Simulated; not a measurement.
**Al₂O (triplet): PBE, BLYP, r2SCAN, B97M-V, PBE0, B3LYP over vertical spin and charge gaps, def2-QZVPP**

How well do these functionals follow the top wave-function level for Al₂O (triplet) over vertical spin and charge gaps?

Method: def2-QZVPP, all electrons in the functionals; program: unnamed code, Gaussian basis.

Plan: PBE, BLYP, r2SCAN, B97M-V, PBE0, B3LYP, at charge 0, triplet; charge 0, singlet; charge 0, quintet; charge 1, doublet; charge 1, quartet.

5 further runs of the same task are left out: 1 that didn't finish, 4 set aside as unsound or not needed.

## 1. The system

The geometry is a PBE0/def2-TZVP stationary point (not a proven minimum).

3 atoms, charge 0, spin multiplicity 3.

Atoms are counted from 1 here; the program's logs count them from 0.

Bond lengths: Al1–O2 1.699 Å, O2–Al3 1.699 Å. Angles: Al1–O2–Al3 180.0°.

No dispersion term is added; B97M-V holds VV10 nonlocal correlation. B3LYP takes the VWN-RPA correlation.

The geometry shown and the zero of energy belong to the point charge 0, triplet. The yardstick, UCCSD(T), and other wave-function levels (R restricted, U unrestricted, valence and pair active spaces) come from earlier runs.

## 2. PBE, charge 0, triplet

File in.yaml:

```yaml
crystal:
  periodic: [false, false, false]
  atoms:
    - {symbol: Al, position_ang: [0.000000, 0.000000, 1.699100]}
    - {symbol: O, position_ang: [0.000000, 0.000000, 0.000000]}
    - {symbol: Al, position_ang: [0.000000, 0.000000, -1.699100]}
basis:
  gaussian: {orbitals: "def2-QZVPP.json"}
magnetization: {spin_polarized: true, initial_magnetization: 2}
hamiltonian: {xc: {name: PBE}}
output: {orbitals: {seedname: orbitals}}
```

Started as:

```sh
> dft run in.yaml --threads 1 --pin off --events-out ev --progress --plain --max-ram 2393MiB
```

Output, shortened:

```text
Functional definition: PBE
  name "PBE"
  cite "Perdew, Burke & Ernzerhof, Phys. Rev. Lett. 77, 3865 (1996) doi:10.1103/PhysRevLett.77.3865"
  parent pbe
[...]
870 factors; their error is unknown
[...]
mean field -15232.51091912 eV, -559.7844513109 hartree, gradient 1.4e-5 eV, S^2 2.002574; 15 other end points of the search recorded, 0 dependent functions left out
reference -15232.51096022 eV, -559.7844528215 hartree; 18, 16 occupied and 179, 181 virtual orbitals, 870 factors
Total energy: -15232.51096022 eV, -559.7844528215 hartree
```

Wall time 40 s (1 thread of Arm Neoverse V2, shared host); peak memory 0.48 GiB.

From the report: ⟨S²⟩ of the determinant 2.003 (pure triplet: 2.00).

## 3. PBE, charge 0, singlet

Edit in.yaml of step 2 so:

```diff
@@ -8,3 +8,2 @@
   gaussian: {orbitals: "def2-QZVPP.json"}
-magnetization: {spin_polarized: true, initial_magnetization: 2}
 hamiltonian: {xc: {name: PBE}}
```

Launched as before.

Output, shortened:

```text
Functional definition: PBE
  name "PBE"
  cite "Perdew, Burke & Ernzerhof, Phys. Rev. Lett. 77, 3865 (1996) doi:10.1103/PhysRevLett.77.3865"
  parent pbe
[...]
870 factors; their error is unknown
[...]
mean field -15235.33880263 eV, -559.8883741130 hartree, gradient 5.5e-5 eV, S^2 0.000000; 0 other end points of the search recorded, 0 dependent functions left out
reference -15235.33883881 eV, -559.8883754427 hartree; 17, 17 occupied and 180, 180 virtual orbitals, 870 factors
Total energy: -15235.33883881 eV, -559.8883754427 hartree
```

Wall time 3 s (1 thread of Arm Neoverse V2, shared host).

From charge 0, triplet: -272.8 kJ/mol.

## 4. PBE, charge 0, quintet

Edit in.yaml of step 3 so:

```diff
@@ -8,2 +8,3 @@
   gaussian: {orbitals: "def2-QZVPP.json"}
+magnetization: {spin_polarized: true, initial_magnetization: 4}
 hamiltonian: {xc: {name: PBE}}
```

Launched as before.

Output, shortened:

```text
Functional definition: PBE
  name "PBE"
  cite "Perdew, Burke & Ernzerhof, Phys. Rev. Lett. 77, 3865 (1996) doi:10.1103/PhysRevLett.77.3865"
  parent pbe
[...]
870 factors; their error is unknown
[...]
mean field -15229.54827690 eV, -559.6755762177 hartree, gradient 5.1e-6 eV, S^2 6.008415; 13 other end points of the search recorded, 0 dependent functions left out
reference -15229.54831727 eV, -559.6755777011 hartree; 19, 15 occupied and 178, 182 virtual orbitals, 870 factors
Total energy: -15229.54831727 eV, -559.6755777011 hartree
```

Run time: 48 s. Hardware: 1 thread of Arm Neoverse V2, shared host; peak memory 0.53 GiB.

From the report: ⟨S²⟩ of the determinant 6.008 (pure quintet: 6.00).

From charge 0, triplet: +285.9 kJ/mol.

## 5. PBE, charge 1, doublet

Edit in.yaml of step 4 so:

```diff
@@ -8,3 +8,4 @@
   gaussian: {orbitals: "def2-QZVPP.json"}
-magnetization: {spin_polarized: true, initial_magnetization: 4}
+total_charge: 1
+magnetization: {spin_polarized: true, initial_magnetization: 1}
 hamiltonian: {xc: {name: PBE}}
```

The command is unchanged.

Output, shortened:

```text
Functional definition: PBE
  name "PBE"
  cite "Perdew, Burke & Ernzerhof, Phys. Rev. Lett. 77, 3865 (1996) doi:10.1103/PhysRevLett.77.3865"
  parent pbe
[...]
870 factors; their error is unknown
[...]
mean field -15227.58864009 eV, -559.6035608931 hartree, gradient 6.4e-5 eV, S^2 0.754323; 2 other end points of the search recorded, 0 dependent functions left out
reference -15227.58868033 eV, -559.6035623717 hartree; 17, 16 occupied and 180, 181 virtual orbitals, 870 factors
Total energy: -15227.58868033 eV, -559.6035623717 hartree
```

Run time: 13 s. Hardware: 1 thread of Arm Neoverse V2, shared host; peak memory 0.38 GiB.

From the report: ⟨S²⟩ of the determinant 0.754 (pure doublet: 0.75).

From charge 0, triplet: +474.9 kJ/mol.

## 6. PBE, charge 1, quartet

Edit in.yaml of step 5 so:

```diff
@@ -9,3 +9,3 @@
 total_charge: 1
-magnetization: {spin_polarized: true, initial_magnetization: 1}
+magnetization: {spin_polarized: true, initial_magnetization: 3}
 hamiltonian: {xc: {name: PBE}}
```

The command is unchanged.

Output, shortened:

```text
Functional definition: PBE
  name "PBE"
  cite "Perdew, Burke & Ernzerhof, Phys. Rev. Lett. 77, 3865 (1996) doi:10.1103/PhysRevLett.77.3865"
  parent pbe
[...]
870 factors; their error is unknown
[...]
mean field -15224.18002060 eV, -559.4782964371 hartree, gradient 1.0e-5 eV, S^2 3.754947; 6 other end points of the search recorded, 0 dependent functions left out
reference -15224.18007517 eV, -559.4782984425 hartree; 18, 15 occupied and 179, 182 virtual orbitals, 870 factors
Total energy: -15224.18007517 eV, -559.4782984425 hartree
```

It took 19 s on 1 thread of Arm Neoverse V2, shared host; peak memory 0.45 GiB.

From the report: ⟨S²⟩ of the determinant 3.755 (pure quartet: 3.75).

From charge 0, triplet: +803.8 kJ/mol.

## 7. BLYP, charge 0, triplet

Edit in.yaml of step 6 so:

```diff
@@ -8,5 +8,3 @@
   gaussian: {orbitals: "def2-QZVPP.json"}
-total_charge: 1
-magnetization: {spin_polarized: true, initial_magnetization: 3}
-hamiltonian: {xc: {name: PBE}}
-output: {orbitals: {seedname: orbitals}}
+magnetization: {spin_polarized: true, initial_magnetization: 2}
+hamiltonian: {xc: {name: BLYP}}
```

Launched as before.

Output, shortened:

```text
Functional definition: BLYP
  name "BLYP"
  cite "Becke, Phys. Rev. A 38, 3098 (1988) doi:10.1103/PhysRevA.38.3098"
  cite "Lee, Yang & Parr, Phys. Rev. B 37, 785 (1988) doi:10.1103/PhysRevB.37.785"
[...]
870 factors; their error is unknown
[...]
mean field -15242.28302054 eV, -560.1435694145 hartree, gradient 2.8e-6 eV, S^2 2.003023; 14 other end points of the search recorded, 0 dependent functions left out
reference -15242.28328927 eV, -560.1435792900 hartree; 18, 16 occupied and 179, 181 virtual orbitals, 870 factors
Total energy: -15242.28328927 eV, -560.1435792900 hartree
```

Wall time 56 s (1 thread of Arm Neoverse V2, shared host); peak memory 0.53 GiB.

From the report: ⟨S²⟩ of the determinant 2.003 (pure triplet: 2.00).

## 8. BLYP, charge 0, singlet

Edit in.yaml of step 7 so:

```diff
@@ -8,3 +8,2 @@
   gaussian: {orbitals: "def2-QZVPP.json"}
-magnetization: {spin_polarized: true, initial_magnetization: 2}
 hamiltonian: {xc: {name: BLYP}}
```

Same command.

Output, shortened:

```text
Functional definition: BLYP
  name "BLYP"
  cite "Becke, Phys. Rev. A 38, 3098 (1988) doi:10.1103/PhysRevA.38.3098"
  cite "Lee, Yang & Parr, Phys. Rev. B 37, 785 (1988) doi:10.1103/PhysRevB.37.785"
[...]
870 factors; their error is unknown
[...]
mean field -15245.28253956 eV, -560.2537997053 hartree, gradient 1.4e-5 eV, S^2 0.000000; 0 other end points of the search recorded, 0 dependent functions left out
reference -15245.28280130 eV, -560.2538093241 hartree; 17, 17 occupied and 180, 180 virtual orbitals, 870 factors
Total energy: -15245.28280130 eV, -560.2538093241 hartree
```

It took 4 s on 1 thread of Arm Neoverse V2, shared host.

From charge 0, triplet: -289.4 kJ/mol.

## 9. BLYP, charge 0, quintet

Edit in.yaml of step 8 so:

```diff
@@ -8,2 +8,3 @@
   gaussian: {orbitals: "def2-QZVPP.json"}
+magnetization: {spin_polarized: true, initial_magnetization: 4}
 hamiltonian: {xc: {name: BLYP}}
```

The command is unchanged.

Output, shortened:

```text
Functional definition: BLYP
  name "BLYP"
  cite "Becke, Phys. Rev. A 38, 3098 (1988) doi:10.1103/PhysRevA.38.3098"
  cite "Lee, Yang & Parr, Phys. Rev. B 37, 785 (1988) doi:10.1103/PhysRevB.37.785"
[...]
870 factors; their error is unknown
[...]
mean field -15239.02351972 eV, -560.0237849687 hartree, gradient 8.9e-7 eV, S^2 6.005136; 17 other end points of the search recorded, 0 dependent functions left out
reference -15239.02376987 eV, -560.0237941615 hartree; 19, 15 occupied and 178, 182 virtual orbitals, 870 factors
Total energy: -15239.02376987 eV, -560.0237941615 hartree
```

Wall time 58 s (1 thread of Arm Neoverse V2, shared host); peak memory 0.53 GiB.

From the report: ⟨S²⟩ of the determinant 6.005 (pure quintet: 6.00).

From charge 0, triplet: +314.5 kJ/mol.

## 10. BLYP, charge 1, doublet

Edit in.yaml of step 9 so:

```diff
@@ -8,3 +8,4 @@
   gaussian: {orbitals: "def2-QZVPP.json"}
-magnetization: {spin_polarized: true, initial_magnetization: 4}
+total_charge: 1
+magnetization: {spin_polarized: true, initial_magnetization: 1}
 hamiltonian: {xc: {name: BLYP}}
```

The command is unchanged.

Output, shortened:

```text
Functional definition: BLYP
  name "BLYP"
  cite "Becke, Phys. Rev. A 38, 3098 (1988) doi:10.1103/PhysRevA.38.3098"
  cite "Lee, Yang & Parr, Phys. Rev. B 37, 785 (1988) doi:10.1103/PhysRevB.37.785"
[...]
870 factors; their error is unknown
[...]
mean field -15237.63907887 eV, -559.9729077059 hartree, gradient 2.2e-5 eV, S^2 0.753056; 2 other end points of the search recorded, 0 dependent functions left out
reference -15237.63936013 eV, -559.9729180419 hartree; 17, 16 occupied and 180, 181 virtual orbitals, 870 factors
Total energy: -15237.63936013 eV, -559.9729180419 hartree
```

Run time: 16 s. Hardware: 1 thread of Arm Neoverse V2, shared host; peak memory 0.38 GiB.

From the report: ⟨S²⟩ of the determinant 0.753 (pure doublet: 0.75).

From charge 0, triplet: +448.1 kJ/mol.

## 11. BLYP, charge 1, quartet

Edit in.yaml of step 10 so:

```diff
@@ -9,3 +9,3 @@
 total_charge: 1
-magnetization: {spin_polarized: true, initial_magnetization: 1}
+magnetization: {spin_polarized: true, initial_magnetization: 3}
 hamiltonian: {xc: {name: BLYP}}
```

Launched as before.

Output, shortened:

```text
Functional definition: BLYP
  name "BLYP"
  cite "Becke, Phys. Rev. A 38, 3098 (1988) doi:10.1103/PhysRevA.38.3098"
  cite "Lee, Yang & Parr, Phys. Rev. B 37, 785 (1988) doi:10.1103/PhysRevB.37.785"
[...]
870 factors; their error is unknown
[...]
mean field -15233.95181148 eV, -559.8374031285 hartree, gradient 1.8e-5 eV, S^2 3.753151; 9 other end points of the search recorded, 0 dependent functions left out
reference -15233.95211250 eV, -559.8374141907 hartree; 18, 15 occupied and 179, 182 virtual orbitals, 870 factors
Total energy: -15233.95211250 eV, -559.8374141907 hartree
```

It took 32 s on 1 thread of Arm Neoverse V2, shared host; peak memory 0.49 GiB.

From the report: ⟨S²⟩ of the determinant 3.753 (pure quartet: 3.75).

From charge 0, triplet: +803.8 kJ/mol.

## 12. r2SCAN, charge 0, triplet

Edit in.yaml of step 11 so:

```diff
@@ -8,4 +8,3 @@
   gaussian: {orbitals: "def2-QZVPP.json"}
-total_charge: 1
-magnetization: {spin_polarized: true, initial_magnetization: 3}
-hamiltonian: {xc: {name: BLYP}}
+magnetization: {spin_polarized: true, initial_magnetization: 2}
+hamiltonian: {xc: {name: r2SCAN}}
```

Launched as before.

Output, shortened:

```text
Functional definition: r2SCAN
  name "r2SCAN"
  cite "Furness, Kaplan, Ning, Perdew & Sun, J. Phys. Chem. Lett. 11, 8208 (2020) doi:10.1021/acs.jpclett.0c02405"
  cite "Furness, Kaplan, Ning, Perdew & Sun, J. Phys. Chem. Lett. 11, 9248 (2020) doi:10.1021/acs.jpclett.0c03077"
  parent r2scan
[...]
870 factors; their error is unknown
[...]
mean field -15239.44268824 eV, -560.0391891276 hartree, gradient 1.9e-5 eV, S^2 2.002845; 12 other end points of the search recorded, 0 dependent functions left out
reference -15239.44271106 eV, -560.0391899661 hartree; 18, 16 occupied and 179, 181 virtual orbitals, 870 factors
Total energy: -15239.44271106 eV, -560.0391899661 hartree
```

It took 1.7 min on 1 thread of Arm Neoverse V2, shared host; peak memory 0.58 GiB.

From the report: ⟨S²⟩ of the determinant 2.003 (pure triplet: 2.00).

## 13. r2SCAN, charge 0, singlet

Edit in.yaml of step 12 so:

```diff
@@ -8,3 +8,2 @@
   gaussian: {orbitals: "def2-QZVPP.json"}
-magnetization: {spin_polarized: true, initial_magnetization: 2}
 hamiltonian: {xc: {name: r2SCAN}}
```

Launched as before.

Output, shortened:

```text
Functional definition: r2SCAN
  name "r2SCAN"
  cite "Furness, Kaplan, Ning, Perdew & Sun, J. Phys. Chem. Lett. 11, 8208 (2020) doi:10.1021/acs.jpclett.0c02405"
  cite "Furness, Kaplan, Ning, Perdew & Sun, J. Phys. Chem. Lett. 11, 9248 (2020) doi:10.1021/acs.jpclett.0c03077"
  parent r2scan
[...]
870 factors; their error is unknown
[...]
mean field -15242.12145139 eV, -560.1376318578 hartree, gradient 6.7e-6 eV, S^2 0.000000; 0 other end points of the search recorded, 0 dependent functions left out
reference -15242.12146292 eV, -560.1376322812 hartree; 17, 17 occupied and 180, 180 virtual orbitals, 870 factors
Total energy: -15242.12146292 eV, -560.1376322812 hartree
```

Run time: 6.5 s. Hardware: 1 thread of Arm Neoverse V2, shared host.

From charge 0, triplet: -258.5 kJ/mol.

## 14. r2SCAN, charge 0, quintet

Edit in.yaml of step 13 so:

```diff
@@ -8,2 +8,3 @@
   gaussian: {orbitals: "def2-QZVPP.json"}
+magnetization: {spin_polarized: true, initial_magnetization: 4}
 hamiltonian: {xc: {name: r2SCAN}}
```

Launched as before.

Output, shortened:

```text
Functional definition: r2SCAN
  name "r2SCAN"
  cite "Furness, Kaplan, Ning, Perdew & Sun, J. Phys. Chem. Lett. 11, 8208 (2020) doi:10.1021/acs.jpclett.0c02405"
  cite "Furness, Kaplan, Ning, Perdew & Sun, J. Phys. Chem. Lett. 11, 9248 (2020) doi:10.1021/acs.jpclett.0c03077"
  parent r2scan
[...]
870 factors; their error is unknown
[...]
mean field -15236.77313519 eV, -559.9410848626 hartree, gradient 2.1e-6 eV, S^2 6.014557; 10 other end points of the search recorded, 0 dependent functions left out
reference -15236.77315870 eV, -559.9410857263 hartree; 19, 15 occupied and 178, 182 virtual orbitals, 870 factors
Total energy: -15236.77315870 eV, -559.9410857263 hartree
```

Run time: 81 s. Hardware: 1 thread of Arm Neoverse V2, shared host; peak memory 0.54 GiB.

From the report: ⟨S²⟩ of the determinant 6.015 (pure quintet: 6.00).

From charge 0, triplet: +257.6 kJ/mol.

## 15. r2SCAN, charge 1, doublet

Edit in.yaml of step 14 so:

```diff
@@ -8,3 +8,4 @@
   gaussian: {orbitals: "def2-QZVPP.json"}
-magnetization: {spin_polarized: true, initial_magnetization: 4}
+total_charge: 1
+magnetization: {spin_polarized: true, initial_magnetization: 1}
 hamiltonian: {xc: {name: r2SCAN}}
```

Same command.

Output, shortened:

```text
Functional definition: r2SCAN
  name "r2SCAN"
  cite "Furness, Kaplan, Ning, Perdew & Sun, J. Phys. Chem. Lett. 11, 8208 (2020) doi:10.1021/acs.jpclett.0c02405"
  cite "Furness, Kaplan, Ning, Perdew & Sun, J. Phys. Chem. Lett. 11, 9248 (2020) doi:10.1021/acs.jpclett.0c03077"
  parent r2scan
[...]
870 factors; their error is unknown
[...]
mean field -15234.32426255 eV, -559.8510904528 hartree, gradient 2.4e-5 eV, S^2 0.759658; 2 other end points of the search recorded, 0 dependent functions left out
reference -15234.32428037 eV, -559.8510911078 hartree; 17, 16 occupied and 180, 181 virtual orbitals, 870 factors
Total energy: -15234.32428037 eV, -559.8510911078 hartree
```

Wall time 31 s (1 thread of Arm Neoverse V2, shared host); peak memory 0.43 GiB.

From the report: ⟨S²⟩ of the determinant 0.760 (pure doublet: 0.75).

From charge 0, triplet: +493.9 kJ/mol.

## 16. r2SCAN, charge 1, quartet

Edit in.yaml of step 15 so:

```diff
@@ -9,3 +9,3 @@
 total_charge: 1
-magnetization: {spin_polarized: true, initial_magnetization: 1}
+magnetization: {spin_polarized: true, initial_magnetization: 3}
 hamiltonian: {xc: {name: r2SCAN}}
```

Launched as before.

Output, shortened:

```text
Functional definition: r2SCAN
  name "r2SCAN"
  cite "Furness, Kaplan, Ning, Perdew & Sun, J. Phys. Chem. Lett. 11, 8208 (2020) doi:10.1021/acs.jpclett.0c02405"
  cite "Furness, Kaplan, Ning, Perdew & Sun, J. Phys. Chem. Lett. 11, 9248 (2020) doi:10.1021/acs.jpclett.0c03077"
  parent r2scan
[...]
870 factors; their error is unknown
[...]
mean field -15231.38829274 eV, -559.7431955524 hartree, gradient 1.5e-5 eV, S^2 3.758855; 6 other end points of the search recorded, 0 dependent functions left out
reference -15231.38831553 eV, -559.7431963897 hartree; 18, 15 occupied and 179, 182 virtual orbitals, 870 factors
Total energy: -15231.38831553 eV, -559.7431963897 hartree
```

Wall time 45 s (1 thread of Arm Neoverse V2, shared host); peak memory 0.5 GiB.

From the report: ⟨S²⟩ of the determinant 3.759 (pure quartet: 3.75).

From charge 0, triplet: +777.1 kJ/mol.

## 17. B97M-V, charge 0, triplet

Edit in.yaml of step 16 so:

```diff
@@ -8,4 +8,3 @@
   gaussian: {orbitals: "def2-QZVPP.json"}
-total_charge: 1
-magnetization: {spin_polarized: true, initial_magnetization: 3}
-hamiltonian: {xc: {name: r2SCAN}}
+magnetization: {spin_polarized: true, initial_magnetization: 2}
+hamiltonian: {xc: {name: B97M-V}}
```

Launched as before.

Output, shortened:

```text
Functional definition: B97M-V
  name "B97M-V"
  cite "Mardirossian & Head-Gordon, J. Chem. Phys. 142, 074111 (2015) doi:10.1063/1.4907719"
  cite "Becke, J. Chem. Phys. 107, 8554 (1997) doi:10.1063/1.475007"
  cite "Vydrov & Van Voorhis, J. Chem. Phys. 133, 244103 (2010) doi:10.1063/1.3521275"
  # Of w^i u^j: cxij and so on, Table III.
[...]
  gx(w, u) = cx00 + cx01*u + cx02*u^2 + (cx10 + cx11*u)*w
[...]
  gos(w, u) = cos00 + cos01*u + cos03*u^3 + cos10*w + cos32*w^3*u^2
[...]
      + integral(e_c_pw_mod_opposite_spin*gos(b97_w_opposite, b97_u_opposite)) + vv10(b, c)
870 factors; their error is unknown
[...]
mean field -15237.87924390 eV, -559.9817336077 hartree, gradient 1.9e-5 eV, S^2 2.003335; 14 other end points of the search recorded, 0 dependent functions left out
reference -15237.87930295 eV, -559.9817357780 hartree; 18, 16 occupied and 179, 181 virtual orbitals, 870 factors
Total energy: -15237.87930295 eV, -559.9817357780 hartree
```

Run time: 2.9 min. Hardware: 1 thread of Arm Neoverse V2, shared host; peak memory 0.62 GiB.

From the report: ⟨S²⟩ of the determinant 2.003 (pure triplet: 2.00).

## 18. B97M-V, charge 0, singlet

Edit in.yaml of step 17 so:

```diff
@@ -8,3 +8,2 @@
   gaussian: {orbitals: "def2-QZVPP.json"}
-magnetization: {spin_polarized: true, initial_magnetization: 2}
 hamiltonian: {xc: {name: B97M-V}}
```

Same command.

Output, shortened:

```text
Functional definition: B97M-V
  name "B97M-V"
  cite "Mardirossian & Head-Gordon, J. Chem. Phys. 142, 074111 (2015) doi:10.1063/1.4907719"
  cite "Becke, J. Chem. Phys. 107, 8554 (1997) doi:10.1063/1.475007"
  cite "Vydrov & Van Voorhis, J. Chem. Phys. 133, 244103 (2010) doi:10.1063/1.3521275"
  # Of w^i u^j: cxij and so on, Table III.
[...]
  gx(w, u) = cx00 + cx01*u + cx02*u^2 + (cx10 + cx11*u)*w
[...]
  gos(w, u) = cos00 + cos01*u + cos03*u^3 + cos10*w + cos32*w^3*u^2
[...]
      + integral(e_c_pw_mod_opposite_spin*gos(b97_w_opposite, b97_u_opposite)) + vv10(b, c)
870 factors; their error is unknown
[...]
mean field -15240.97490984 eV, -560.0954972328 hartree, gradient 5.2e-5 eV, S^2 0.000000; 0 other end points of the search recorded, 0 dependent functions left out
reference -15240.97496259 eV, -560.0954991713 hartree; 17, 17 occupied and 180, 180 virtual orbitals, 870 factors
Total energy: -15240.97496259 eV, -560.0954991713 hartree
```

It took 11 s on 1 thread of Arm Neoverse V2, shared host; peak memory 0.26 GiB.

From charge 0, triplet: -298.7 kJ/mol.

## 19. B97M-V, charge 0, quintet

Edit in.yaml of step 18 so:

```diff
@@ -8,2 +8,3 @@
   gaussian: {orbitals: "def2-QZVPP.json"}
+magnetization: {spin_polarized: true, initial_magnetization: 4}
 hamiltonian: {xc: {name: B97M-V}}
```

Launched as before.

Output, shortened:

```text
Functional definition: B97M-V
  name "B97M-V"
  cite "Mardirossian & Head-Gordon, J. Chem. Phys. 142, 074111 (2015) doi:10.1063/1.4907719"
  cite "Becke, J. Chem. Phys. 107, 8554 (1997) doi:10.1063/1.475007"
  cite "Vydrov & Van Voorhis, J. Chem. Phys. 133, 244103 (2010) doi:10.1063/1.3521275"
  # Of w^i u^j: cxij and so on, Table III.
[...]
  gx(w, u) = cx00 + cx01*u + cx02*u^2 + (cx10 + cx11*u)*w
[...]
  gos(w, u) = cos00 + cos01*u + cos03*u^3 + cos10*w + cos32*w^3*u^2
[...]
      + integral(e_c_pw_mod_opposite_spin*gos(b97_w_opposite, b97_u_opposite)) + vv10(b, c)
870 factors; their error is unknown
[...]
mean field -15234.66010380 eV, -559.8634323910 hartree, gradient 2.3e-5 eV, S^2 6.004571; 17 other end points of the search recorded, 0 dependent functions left out
reference -15234.66016084 eV, -559.8634344874 hartree; 19, 15 occupied and 178, 182 virtual orbitals, 870 factors
Total energy: -15234.66016084 eV, -559.8634344874 hartree
```

Run time: 3.2 min. Hardware: 1 thread of Arm Neoverse V2, shared host; peak memory 0.67 GiB.

From the report: ⟨S²⟩ of the determinant 6.005 (pure quintet: 6.00).

From charge 0, triplet: +310.6 kJ/mol.

(Part 1 of 2 ends here.)
